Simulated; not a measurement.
With DFT-r²SCAN with PAW potentials, ZnGa2Te4 in the tetragonal phase (I-4; Zn on 2a, Ga on 2b, Ga on 2d, Te on 8g) relaxes to a = 6.018 Å, c = 11.903 Å. Zn has 4 nearest neighbours from 2.66 Å (tetrahedral); Ga on 2b has 4 nearest neighbours from 2.64 Å (tetrahedral); Ga on 2d has 4 nearest neighbours from 2.64 Å (tetrahedral); Te has 3 nearest neighbours from 2.64 Å (trigonal pyramidal). Its formation energy from the elements is -0.47 eV/atom, with no fitted shifts.

The Kohn–Sham gap is 1.49 eV (indirect). The valence maximum lies at Γ and the conduction minimum at M.

Measured, for comparison: gap (eV) 1.35 [temperature not stated; phase assumed; as given in Sangtae Kim, Miso Lee, Changho Hong et al., Scientific Data (2020), doi:10.1038/s41597-020-00723-8] against 1.49 (no spin–orbit coupling). The calculation is for a static lattice.

The first step of the workflow began from a Materials Project structure, measured or hypothetical; the Crystallography Open Database copy checked does not list it. Whether it is the stable phase at ambient conditions was not checked. Symmetry was held in the r²SCAN relaxation; its stability against distortions is not shown here. The references are the lowest solids computed at this level, not always the standard phases. Scalar-relativistic: spin–orbit coupling is off unless named, which matters more the heavier the elements.

Potentials: the earlier of the program's two PAW sets. The files were generated under PBE; for other functionals the program regenerates the frozen cores, and for LDA and PBEsol the local potential too.
